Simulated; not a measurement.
Li2S (anti-fluorite, Fm-3m), DFT-LDA with PAW potentials, all energies at zero smearing, with the estimated change up to a 700 eV cutoff added, with one set of potentials and settings (totals compare only within such a set). Cell of 3 atoms (2 Li, 1 S): -1277.056 eV.

```tsv
element	reference phase	E (eV/atom)
Li	P6_3/mmc, 2 atoms in the cell	-201.6436
S	Fddd, 32 atoms in the cell	-869.4931
```

Formation energy per atom, worked out: (-1277.056 − 2×(-201.6436) − 1×(-869.4931))/3 = -1.425 eV/atom (-138 kJ per mol of atoms), at 0 K, without zero-point energy or fitted corrections.

Measured, for comparison: ΔH_f (eV/atom) -1.52 [room temperature; 298 K; as given in Yubo Zhang, Daniil A. Kitchaev, Julia Yang et al., npj Computational Materials (2018), doi:10.1038/s41524-018-0065-z] against -1.43. The calculation is for a static lattice.

The cell was relaxed with LDA under the symmetry of its start. The references are the lowest solids computed at this level, not always the standard phases.

Potentials: the later of the program's two PAW sets.
